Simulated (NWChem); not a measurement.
# C2H6O (ethanol) at 6 levels

Aim: a comparison of 6 runs (HF/def2-SVP, TPSSh/def2-SVP, r2SCAN/3-21G, PBE0/def2-SVP, r2SCAN/pcseg-2, MP2/cc-pVDZ) of C2H6O (ethanol). 

Program for the calculation: NWChem 7.3.0.

**What is known from experiment.**

The OH-stretch overtones were measured at 298 K on vapour in nitrogen at 654 torr, by broadband cavity-enhanced absorption at 1 nm resolution. The fifth overtone (6←0) has two bands, centred at 512.49 and 516.80 nm, and the sixth (7←0) has two at 450.88 and 454.84 nm [3]. The pairs may reflect the trans and gauche conformers. Anharmonicity places these levels roughly 15 to 20 % below the same multiples of the harmonic OH frequency.

In the binding-energy spectrum from electron momentum spectroscopy, the first ionisation band of the gas lies at 10.7 eV and is assigned to the highest occupied orbitals of both conformers [4]. At a resolution of about 1.2 eV it is a value for the conformer mixture, and cannot test the small difference between the two forms.

The lower modes come from ices, so they include a matrix shift of either sign. For ethanol diluted in CO ice at 15 K, infrared transmission gives the CC stretch at 884.7 cm⁻¹, the CH₃ rock at 1084.8 cm⁻¹ and a CH₃ symmetric deformation peak at 1372.1 cm⁻¹ [1].

A band at 1030 cm⁻¹, seen by reflection–absorption infrared spectroscopy at 10 K, is assigned to ν₁₁ of CH₃CH₂¹⁸OH formed in an ice of C₂H₂, ¹⁸O₂ and H [2]. It should be compared only with a calculation for the ¹⁸O species.

Most doubtful is a second peak in CO ice, at 1396.2 cm⁻¹, also tabulated as CH₃ symmetric deformation [1]; CH₂ wagging falls in the same region and may contribute.

Sources

[1] "Infrared spectra of complex organic molecules in astronomically relevant ice matrices. I. Acetaldehyde, ethanol, and dimethyl ether" (2017, arXiv:1712.04796)
[2] "Formation of complex molecules in translucent clouds: Acetaldehyde, vinyl alcohol, ketene, and ethanol via nonenergetic processing of C2H2 ice" (2020, arXiv:2002.06971)
[3] "Absorption cross-sections for the 5th and 6th vibrational overtones in a series of short chained alcohols using incoherent broadband cavity enhanced-absorption spectroscopy (IBBCEAS)" (2024, arXiv:2411.12695)
[4] "Hyperconjugative Effect on the Electronic Wavefunctions of Ethanol" (2008, arXiv:0808.4072)

The runs below aren't set against these values.

### Step 1. The molecule

The species is C2H6O (9 atoms), meant as a singlet with charge 0. SMILES: `CCO`. Geometry: relaxed at PBE0-D4/def2-TZVP. This is one conformer, not always the lowest.

Bond lengths: C1–C2 1.513 Å, C2–O3 1.413 Å, C1–H4 1.093 Å, C1–H5 1.092 Å, C1–H6 1.095 Å, C2–H7 1.093 Å, C2–H8 1.099 Å, O3–H9 0.961 Å. Some angles: C1–C2–O3 112.9°, C1–C2–H7 110.3°, C1–C2–H8 110.2°, O3–C2–H7 105.5°, O3–C2–H8 110.8°, C2–C1–H4 110.8°, C2–C1–H5 110.6°, C2–C1–H6 111.1°, C2–O3–H9 108.2°, H7–C2–H8 107.0°.

### Step 2. Energy and gradient at HF/def2-SVP (run 1)

run.py reads:

```python
from ase import Atoms
from ase.calculators.nwchem import NWChem

mol = Atoms(['C', 'C', 'O', 'H', 'H', 'H', 'H', 'H', 'H'], positions=[
    [-0.536400, 0.571600, -0.468400],
    [0.307400, -0.600000, -0.015300],
    [1.205500, -0.261400, 1.021600],
    [-1.182000, 0.285400, -1.302900],
    [0.097600, 1.400900, -0.789000],
    [-1.181600, 0.928100, 0.340800],
    [0.932300, -0.956600, -0.837500],
    [-0.337800, -1.437600, 0.285600],
    [0.695000, 0.069600, 1.765000],
])

calc = NWChem(
    label='mol',
    theory='scf',
    memory='2200 mb',
    basis='def2-SVP',
    basispar='spherical bse',
    scf={'nopen': '0', 'rhf': None, 'thresh': '1e-08', 'maxiter': '80'},
)
mol.calc = calc

forces = mol.get_forces()
print("Total energy (eV):", round(mol.get_potential_energy(), 6))
print("forces (eV/A):")
for s, f in zip(mol.symbols, forces):
    print(f"{s:2s} {f[0]:10.5f} {f[1]:10.5f} {f[2]:10.5f}")
print("dipole (e A):", mol.get_dipole_moment().round(4))
```

Command:

```console
$ export ASE_NWCHEM_COMMAND="nwchem PREFIX.nwi > PREFIX.nwo"
$ python run.py
```

The log of the run:

```text
Total energy (eV): -4189.647784
forces (eV/A):
C    -0.06649    0.10444   -0.03785
C     0.54209   -0.12372    0.30802
O    -1.07122    0.23371    0.30149
H     0.03096    0.01013    0.03445
H    -0.02638   -0.02494    0.01815
H     0.02185    0.00596   -0.02504
H    -0.11133    0.01676    0.05194
H     0.09338    0.10197   -0.00746
H     0.58719   -0.32432   -0.64365
dipole (e A): [-0.384   0.0475 -0.0036]
```

The calculator wrote mol.nwi:

```
title "mol"

permanent_dir mol

scratch_dir mol

start mol

geometry units angstrom nocenter noautosym noautoz
  C  -5.3639999999999999e-01 5.7160000000000000e-01 -4.6839999999999998e-01
  C  3.0740000000000001e-01 -5.9999999999999998e-01 -1.5299999999999999e-02
  O  1.2055000000000000e+00 -2.6140000000000002e-01 1.0216000000000001e+00
  H  -1.1819999999999999e+00 2.8539999999999999e-01 -1.3028999999999999e+00
  H  9.7600000000000006e-02 1.4009000000000000e+00 -7.8900000000000003e-01
  H  -1.1816000000000000e+00 9.2810000000000004e-01 3.4079999999999999e-01
  H  9.3230000000000002e-01 -9.5660000000000001e-01 -8.3750000000000002e-01
  H  -3.3779999999999999e-01 -1.4376000000000000e+00 2.8560000000000002e-01
  H  6.9499999999999995e-01 6.9599999999999995e-02 1.7649999999999999e+00
end

memory 2200 mb

basis spherical bse noprint
   * library def2-SVP
end

scf
  nopen 0
  rhf
  thresh 1e-08
  maxiter 80
end

task scf gradient
```

mol.nwo:

```text
Northwest Computational Chemistry Package (NWChem) 7.3.0
             --------------------------------------------------------

           Job information
           ---------------

    nwchem branch   = 7.3.0
    use scalapack   = T
    input           = mol.nwi
    prefix          = mol.
    data base       = mol/mol.db
    status          = startup
    nproc           =        1

           Memory information
           ------------------

[... 5 lines left out ...]
    hardfail = no
[... 134 lines left out ...]
         Quadratically convergent ROHF
[... 14 lines left out ...]
       Final RHF  results
[... 4 lines left out ...]
      Two-electron energy =    135.677375045352
[... 32 lines left out ...]
                       ROHF Final Molecular Orbital Analysis
[... 211 lines left out ...]
                 ----------------------------------------
                 |  Time  |  1-e(secs)   |  2-e(secs)   |
                 ----------------------------------------
                 |  CPU   |       0.01   |       0.94   |
                 ----------------------------------------
                 |  WALL  |       0.01   |       0.94   |
                 ----------------------------------------

 Task  times  cpu:        5.9s     wall:        5.9s
 Total times  cpu:        5.9s     wall:        5.9s
```

Wall time 7.2 s (1 thread of Intel Xeon Platinum 8488C (Sapphire Rapids), shared host); peak memory 0.1 GiB.

### Step 3. Energy and gradient at TPSSh/def2-SVP (run 2)

Changes to run.py since step 2:

```diff
@@ -16,4 +16,4 @@
 calc = NWChem(
-    label='mol',
-    theory='scf',
+    label='geom',
+    theory='dft',
     memory='2200 mb',
@@ -21,3 +21,3 @@
     basispar='spherical bse',
-    scf={'nopen': '0', 'rhf': None, 'thresh': '1e-08', 'maxiter': '80'},
+    dft={'xc': 'xctpssh', 'mult': '1', 'grid': 'xfine', 'convergence': 'energy 1e-08', 'iterations': '100', 'mulliken': None, 'print': 'low'},
 )
@@ -30,2 +30 @@
     print(f"{s:2s} {f[0]:10.5f} {f[1]:10.5f} {f[2]:10.5f}")
-print("dipole (e A):", mol.get_dipole_moment().round(4))
```

Command:

```console
$ export ASE_NWCHEM_COMMAND="nwchem PREFIX.nwi > PREFIX.nwo"
$ python run.py
```

The log of the run:

```text
Total energy (eV): -4215.832397
forces (eV/A):
C    -0.01301   -0.04875   -0.05646
C     0.09755    0.08428    0.23731
O     0.44038   -0.06957   -0.19551
H    -0.19895   -0.05754   -0.24189
H     0.18322    0.23988   -0.08048
H    -0.18039    0.10567    0.23119
H     0.15504   -0.11297   -0.23916
H    -0.22255   -0.26482    0.03481
H    -0.26122    0.12377    0.31018
```

The calculator wrote geom.nwi:

```
title "geom"

permanent_dir geom

scratch_dir geom

start geom

geometry units angstrom nocenter noautosym noautoz
  C  -5.3639999999999999e-01 5.7160000000000000e-01 -4.6839999999999998e-01
  C  3.0740000000000001e-01 -5.9999999999999998e-01 -1.5299999999999999e-02
  O  1.2055000000000000e+00 -2.6140000000000002e-01 1.0216000000000001e+00
  H  -1.1819999999999999e+00 2.8539999999999999e-01 -1.3028999999999999e+00
  H  9.7600000000000006e-02 1.4009000000000000e+00 -7.8900000000000003e-01
  H  -1.1816000000000000e+00 9.2810000000000004e-01 3.4079999999999999e-01
  H  9.3230000000000002e-01 -9.5660000000000001e-01 -8.3750000000000002e-01
  H  -3.3779999999999999e-01 -1.4376000000000000e+00 2.8560000000000002e-01
  H  6.9499999999999995e-01 6.9599999999999995e-02 1.7649999999999999e+00
end

memory 2200 mb

basis spherical bse noprint
   * library def2-SVP
end

dft
  xc xctpssh
  mult 1
  grid xfine
  convergence energy 1e-08
  iterations 100
  mulliken
  print low
end

task dft gradient
```

geom.nwo:

```text
Northwest Computational Chemistry Package (NWChem) 7.3.0
             --------------------------------------------------------

           Job information
           ---------------

    nwchem branch   = 7.3.0
    use scalapack   = T
    input           = geom.nwi
    prefix          = geom.
    data base       = geom/geom.db
    status          = startup
    nproc           =        1

           Memory information
           ------------------

[... 5 lines left out ...]
    hardfail = no
[... 38 lines left out ...]
            Nuclear Dipole moment (a.u.)
[... 88 lines left out ...]
         Total DFT energy =     -154.928984246725
[... 1 line left out ...]
           Coulomb energy =      156.733095608378
[... 1 line left out ...]
 Nuclear repulsion energy =       81.967646032972
[... 29 lines left out ...]
                         DFT ENERGY GRADIENTS

    atom               coordinates                        gradient
                 x          y          z           x          y          z
   1 C      -1.013649   1.080167  -0.885148    0.000253   0.000948   0.001098
   2 C       0.580902  -1.133836  -0.028913   -0.001897  -0.001639  -0.004615
   3 O       2.278065  -0.493974   1.930544   -0.008564   0.001353   0.003802
[... 5 lines of this table left out ...]
   9 H       1.313360   0.131525   3.335366    0.005080  -0.002407  -0.006032

 Task  times  cpu:       38.5s     wall:       38.5s
 Total times  cpu:       38.5s     wall:       38.5s
```

Wall time 40 s (1 thread of Intel Xeon Platinum 8488C (Sapphire Rapids), shared host); peak memory 0.14 GiB.

Runs 3 to 5 aren't shown in full; the table further down has their settings and results.

### Step 4. Energy and gradient at MP2/cc-pVDZ (run 6)

run.xyz reads:

```xyz
9
C2H6O
C     -0.536400     0.571600    -0.468400
C      0.307400    -0.600000    -0.015300
O      1.205500    -0.261400     1.021600
H     -1.182000     0.285400    -1.302900
H      0.097600     1.400900    -0.789000
H     -1.181600     0.928100     0.340800
H      0.932300    -0.956600    -0.837500
H     -0.337800    -1.437600     0.285600
H      0.695000     0.069600     1.765000
```

run.py reads:

```python
from ase.io import read
from ase.calculators.nwchem import NWChem

atoms = read('run.xyz')

calc = NWChem(
    label='run',
    theory='mp2',
    memory='2200 mb',
    basis='cc-pVDZ',
    basispar='spherical bse',
    scf={'nopen': '0', 'rhf': None, 'thresh': '1e-08', 'maxiter': '80'},
    mp2={'freeze': 'core 3', 'tight': None},
)
atoms.calc = calc

forces = atoms.get_forces()
e = atoms.get_potential_energy()
print(f"E = {e:.6f} eV")
print("forces (eV/A):")
for s, f in zip(atoms.symbols, forces):
    print(f"{s:2s} {f[0]:10.5f} {f[1]:10.5f} {f[2]:10.5f}")
```

Command:

```console
$ export ASE_NWCHEM_COMMAND="nwchem PREFIX.nwi > PREFIX.nwo"
$ python run.py
```

The log of the run:

```text
E = -4206.149430 eV
forces (eV/A):
C    -0.02468   -0.03579   -0.05471
C    -0.03353    0.04427    0.25999
O     0.61331    0.00967   -0.03785
H    -0.21906   -0.08150   -0.27490
H     0.22405    0.25834   -0.07893
H    -0.18779    0.10197    0.27079
H     0.18651   -0.10583   -0.25757
H    -0.24935   -0.25876    0.03065
H    -0.30951    0.06762    0.14264
```

The calculator wrote run.nwi:

```
title "run"

permanent_dir run

scratch_dir run

start run

geometry units angstrom nocenter noautosym noautoz
  C  -5.3639999999999999e-01 5.7160000000000000e-01 -4.6839999999999998e-01
  C  3.0740000000000001e-01 -5.9999999999999998e-01 -1.5299999999999999e-02
  O  1.2055000000000000e+00 -2.6140000000000002e-01 1.0216000000000001e+00
  H  -1.1819999999999999e+00 2.8539999999999999e-01 -1.3028999999999999e+00
  H  9.7600000000000006e-02 1.4009000000000000e+00 -7.8900000000000003e-01
  H  -1.1816000000000000e+00 9.2810000000000004e-01 3.4079999999999999e-01
  H  9.3230000000000002e-01 -9.5660000000000001e-01 -8.3750000000000002e-01
  H  -3.3779999999999999e-01 -1.4376000000000000e+00 2.8560000000000002e-01
  H  6.9499999999999995e-01 6.9599999999999995e-02 1.7649999999999999e+00
end

memory 2200 mb

basis spherical bse noprint
   * library cc-pVDZ
end

scf
  nopen 0
  rhf
  thresh 1e-08
  maxiter 80
end
mp2
  freeze core 3
  tight
end

task mp2 gradient
```

run.nwo:

```text
Northwest Computational Chemistry Package (NWChem) 7.3.0
             --------------------------------------------------------

           Job information
           ---------------

    nwchem branch   = 7.3.0
    use scalapack   = T
    input           = run.nwi
    prefix          = run.
    data base       = run/run.db
    status          = startup
    nproc           =        1

           Memory information
           ------------------

[... 5 lines left out ...]
    hardfail = no
[... 136 lines left out ...]
 Convergence threshold     :          1.000E-08
[... 16 lines left out ...]
      One-electron energy =   -371.839051307283
[... 33 lines left out ...]
                       ROHF Final Molecular Orbital Analysis
[... 358 lines left out ...]
  MP2 natural orbitals output to run/run.mp2nos
[... 11 lines left out ...]
                 ----------------------------------------
                 |  Time  |  1-e(secs)   |  2-e(secs)   |
                 ----------------------------------------
                 |  CPU   |       0.00   |       1.55   |
                 ----------------------------------------
                 |  WALL  |       0.00   |       1.55   |
                 ----------------------------------------
 -----------------------
 Task  times  cpu:       22.5s     wall:       22.5s
 Total times  cpu:       22.5s     wall:       22.5s
```

It took 24 s on 1 thread of Intel Xeon Platinum 8488C (Sapphire Rapids), shared host; peak memory 0.18 GiB.

### Step 5. Overview of the runs

```csv
run,level,iteration cap,module,energy (Eh),dipole moment (D),HOMO energy (eV),LUMO energy (eV),wall time
1,HF/def2-SVP,80,scf,-153.966717,1.86,-11.98,4.68,7.2 s
2,TPSSh/def2-SVP,100,dft,-154.928984,–,–,–,40 s
3,r2SCAN/3-21G,100,dft,-154.083668,1.77,-5.59,2.76,18 s
4,PBE0/def2-SVP,100,dft,-154.741938,1.65,-7.57,1.76,28 s
5,r2SCAN/pcseg-2,100,dft,-155.012190,1.67,-6.55,0.60,86 s
6,MP2/cc-pVDZ,80,mp2,-154.573142,1.55,-11.86,4.88,24 s
```

### Step 6. Summary of results

```
                                                      quantity          value
                                           run 6: total energy  -154.57314 Eh
run 6: dipole moment (of the density that the program reports)         1.55 D
                    run 6: HOMO energy (Hartree–Fock orbitals)      -11.86 eV
                    run 6: LUMO energy (Hartree–Fock orbitals)        4.88 eV
                  run 6: HOMO–LUMO gap (Hartree–Fock orbitals)       16.74 eV
            run 6: correlation energy (3 core orbitals frozen)     -480.8 mEh
                               run 6: largest force on an atom     0.615 eV/Å
```

**Reading.** Over runs 1, 3, 4, 5, 6 the dipole moment (its size) runs from 1.55 D (MP2/cc-pVDZ) to 1.86 D (HF/def2-SVP). The two ends differ in method and basis. Over runs 1, 3, 4, 5 the HOMO–LUMO gap runs from 7.16 eV (r2SCAN/pcseg-2) to 16.66 eV (HF/def2-SVP). Totals of different functionals can't be ranked against each other. All runs together took 3.4 min, the longest 86 s.
